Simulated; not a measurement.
# The cluster Cs2I (doublet): single points with varied inputs

How do the results and run time of the cluster Cs2I (doublet) respond when the settings are drawn wide?

The runs use an electronic-structure code, Gaussian basis; the settings change from run to run.

## Step 1: The geometry

An earlier PBE-D4 in a triple-zeta def2 set relaxation fixed the geometry. Cs, I take a core potential in def2 sets; no spin-orbit term is included.

3 atoms, charge 0, spin multiplicity 2.

Atoms are counted from 1 here; the program's logs count them from 0.

Bond lengths: Cs1–I3 3.559 Å, Cs2–I3 3.559 Å. Angles: Cs1–I3–Cs2 85.1°.

## Step 2: PBEsol/def2-SVP

This run has atoms shaken by 0.03 Å, density fitting with def2-universal-jkfit.

The input, in.yaml:

```yaml
crystal:
  periodic: [false, false, false]
  atoms:
    - {symbol: Cs, position_ang: [-2.371429, 0.815152, -0.631437]}
    - {symbol: Cs, position_ang: [2.458763, 0.459822, -0.583356]}
    - {symbol: I, position_ang: [-0.071058, -1.263412, 1.237691]}
basis:
  gaussian: {orbitals: def2-SVP, fitting: {mean_field: def2-universal-jkfit}}
magnetization: {spin_polarized: true, initial_magnetization: 1}
hamiltonian: {xc: {name: PBEsol}}
```

On the command line:

```bash
$ dft run in.yaml --threads 4 --pin off --events-out ev --progress --plain --max-ram 3916MiB
```

What it wrote:

```text
Functional definition: PBEsol
  name "PBEsol"
  cite "Perdew et al., Phys. Rev. Lett. 100, 136406 (2008) doi:10.1103/PhysRevLett.100.136406"
  cite "Perdew, Burke & Ernzerhof, Phys. Rev. Lett. 77, 3865 (1996) doi:10.1103/PhysRevLett.77.3865"
  parent pbesol
  exchange = pbesol_x
  correlation = pbesol_c
478 factors; integrals over basis functions are off by at most 7.5e-2 eV
mean field evaluation 1: about -9188.3612 eV, gradient 1.1e1 eV
mean field evaluation 2: about -9185.5150 eV, gradient 2.2e1 eV
mean field evaluation 4: about -9189.6348 eV, gradient 1.3e0 eV
mean field evaluation 8: about -9189.6483 eV, gradient 1.1e-2 eV
mean field evaluation 16: about -9188.4710 eV, gradient 9.2e-1 eV
mean field evaluation 32: about -9188.4710 eV, gradient 9.2e-1 eV
mean field -9189.64835115 eV, -337.7133479373 hartree, gradient 3.7e-5 eV, S^2 0.750220; 3 other end points of the search recorded, 0 dependent functions left out
reference -9189.64841124 eV, -337.7133501457 hartree; 22, 21 occupied and 52, 53 virtual orbitals, 478 factors
Total energy: -9189.64841124 eV, -337.7133501457 hartree
```

Wall time 2.6 s (4 threads of Intel Xeon Platinum 8259CL at 2.50GHz, shared host).

⟨S²⟩ 0.750.

## Step 3: PBE0/def2-mTZVP

This run has charge -1, multiplicity 1.

The input, in.yaml:

```yaml
crystal:
  periodic: [false, false, false]
  atoms:
    - {symbol: Cs, position_ang: [-2.358042, 0.796881, -0.603819]}
    - {symbol: Cs, position_ang: [2.447040, 0.482914, -0.582213]}
    - {symbol: I, position_ang: [-0.088998, -1.279794, 1.186032]}
basis:
  gaussian: {orbitals: def2-mTZVP}
total_charge: -1
hamiltonian: {xc: {name: PBE0}}
scf: {omitted_lower_state_checks: [starts]}
```

Launched as before.

What it wrote, cut to the lines that bear on the results:

```text
Functional definition: PBE0
  name "PBE0"
  cite "Adamo & Barone, J. Chem. Phys. 110, 6158 (1999) doi:10.1063/1.478522"
  cite "Perdew, Burke & Ernzerhof, Phys. Rev. Lett. 77, 3865 (1996) doi:10.1103/PhysRevLett.77.3865"
  parent pbe
[...]
1019 factors; their error is unknown
[...]
mean field -9199.05730142 eV, -338.0591204821 hartree, gradient 6.0e-5 eV, S^2 0.000000; 0 other end points of the search recorded, 0 dependent functions left out
reference -9199.05732955 eV, -338.0591215160 hartree; 22, 22 occupied and 72, 72 virtual orbitals, 1019 factors
Total energy: -9199.05732955 eV, -338.0591215160 hartree
Checks for a lower state left out: starts
```

Run time: 1.1 s. Hardware: 4 threads of Intel Xeon Platinum 8259CL at 2.50GHz, shared host.

## Step 4: wB97M-V/def2-SVP

Set apart from the defaults: restricted open-shell orbitals, atoms shaken by 0.15 Å, a grid of angular degree 23.

The input, in.yaml:

```yaml
crystal:
  periodic: [false, false, false]
  atoms:
    - {symbol: Cs, position_ang: [-2.312562, 0.659754, -0.556027]}
    - {symbol: Cs, position_ang: [2.570458, 0.466951, -0.537201]}
    - {symbol: I, position_ang: [0.037712, -0.962557, 1.161427]}
basis:
  gaussian: {orbitals: def2-SVP, final_grid: {core_spheres: 8, valence_spheres: 7, degree: 23}}
magnetization: {spin_polarized: false, initial_magnetization: 1}
hamiltonian: {xc: {name: wB97M-V}}
```

Same command.

What it wrote, cut to the lines that bear on the results:

```text
Functional definition: wB97M-V
  name "wB97M-V"
  cite "Mardirossian & Head-Gordon, J. Chem. Phys. 144, 214110 (2016) doi:10.1063/1.4952647"
  cite "Becke, J. Chem. Phys. 107, 8554 (1997) doi:10.1063/1.475007"
  cite "Vydrov & Van Voorhis, J. Chem. Phys. 133, 244103 (2010) doi:10.1063/1.3521275"
  # Of w^i u^j: cxij and so on, Table III.
[...]
  gx(w, u) = 1 - cx + cx01*u + cx10*w
  gss(w, u) = css00 + css04*u^4 + css10*w + css20*w^2 + css43*w^4*u^3
  gos(w, u) = cos00 + cos10*w + (cos20 + cos21*u)*w^2 + (cos60 + cos61*u)*w^6
[...]
      + integral(e_c_pw_mod_opposite_spin*gos(b97_w_opposite, b97_u_opposite)) + vv10(b, c)
782 factors; integrals over basis functions are off by at most 2.2e-4 eV
295 factors; integrals over basis functions are off by at most 4.1e-5 eV
[...]
mean field -9195.78667170 eV, -337.9389270570 hartree, gradient 3.6e-5 eV, S^2 0.750000; 4 other end points of the search recorded, 0 dependent functions left out
reference -9195.78670668 eV, -337.9389283422 hartree; 22, 21 occupied and 52, 53 virtual orbitals, 782 factors
Total energy: -9195.78670668 eV, -337.9389283422 hartree
```

Run time: 8.5 s. Hardware: 4 threads of Intel Xeon Platinum 8259CL at 2.50GHz, shared host.

## Step 5: LC-wPBE/def2-mTZVPP

The input, in.yaml:

```yaml
crystal:
  periodic: [false, false, false]
  atoms:
    - {symbol: Cs, position_ang: [-2.358042, 0.796881, -0.603819]}
    - {symbol: Cs, position_ang: [2.447040, 0.482914, -0.582213]}
    - {symbol: I, position_ang: [-0.088998, -1.279794, 1.186032]}
basis:
  gaussian: {orbitals: def2-mTZVPP}
magnetization: {spin_polarized: true, initial_magnetization: 1}
hamiltonian: {xc: {name: LC-wPBE}}
scf: {omitted_lower_state_checks: [starts]}
output: {forces: true}
```

Same command.

What it wrote, cut to the lines that bear on the results:

```text
Functional definition: LC-wPBE
  name "LC-wPBE"
  cite "Vydrov & Scuseria, J. Chem. Phys. 125, 234109 (2006) doi:10.1063/1.2409292"
  cite "Heyd & Scuseria, J. Chem. Phys. 120, 7274 (2004) doi:10.1063/1.1668634"
  cite "Ernzerhof & Perdew, J. Chem. Phys. 109, 3313 (1998) doi:10.1063/1.476928"
  cite "Perdew, Burke & Ernzerhof, Phys. Rev. Lett. 77, 3865 (1996) doi:10.1103/PhysRevLett.77.3865"
  parent pbe
[...]
949 factors; their error is unknown
482 factors; integrals over basis functions are off by at most 3.7e-5 eV
[...]
mean field -9200.30707806 eV, -338.1050489266 hartree, gradient 2.8e-5 eV, S^2 0.750228; 0 other end points of the search recorded, 0 dependent functions left out
[...]
reference -9200.30707807 eV, -338.1050489269 hartree; 22, 21 occupied and 72, 73 virtual orbitals, 949 factors
Total energy: -9200.30707807 eV, -338.1050489269 hartree
Atom 0 at    -2.358042     0.796881    -0.603819 Å, force    -0.003160     0.010738    -0.009733 eV/Å
Atom 1 at     2.447040     0.482914    -0.582213 Å, force     0.004533     0.010171    -0.009639 eV/Å
Atom 2 at    -0.088998    -1.279794     1.186032 Å, force    -0.001373    -0.020908     0.019372 eV/Å
Dipole moment:     0.021050     0.303020    -0.280818 e Å
Checks for a lower state left out: starts
```

Run time: 3 s. Hardware: 4 threads of Intel Xeon Platinum 8259CL at 2.50GHz, shared host.

Largest force 0.029 eV/Å, dipole 1.99 D, ⟨S²⟩ 0.750.

## Step 6: All runs side by side

| level | charge | multiplicity | geometry | functions | energy (eV) | time |
| --- | --- | --- | --- | --- | --- | --- |
| PBEsol/def2-SVP | 0 | 2 | shaken | 74 | -9189.648 | 2.6 s |
| PBE0/def2-mTZVP | -1 | 1 | relaxed | 94 | -9199.057 | 1.1 s |
| wB97M-V/def2-SVP | 0 | 2 | shaken | 74 | -9195.787 | 8.5 s |
| LC-wPBE/def2-mTZVPP | 0 | 2 | relaxed | 94 | -9200.307 | 3 s |

## Step 7: Results

| quantity | value |
| --- | --- |
| runs | 4 |
| quickest | PBE0/def2-mTZVP, 1.1 s |
| slowest | wB97M-V/def2-SVP, 8.5 s |

In words: The runs differ in state or geometry as well as level, so their energies can't be set against each other. wB97M-V/def2-SVP took 7 times as long as PBE0/def2-mTZVP. The jobs differ in tasks and options as well as level. At the PBE-D4/def2-TZVP geometry and in the same state, the sound runs without point charges leave forces up to 0.03 eV/Å (LC-wPBE/def2-mTZVPP).
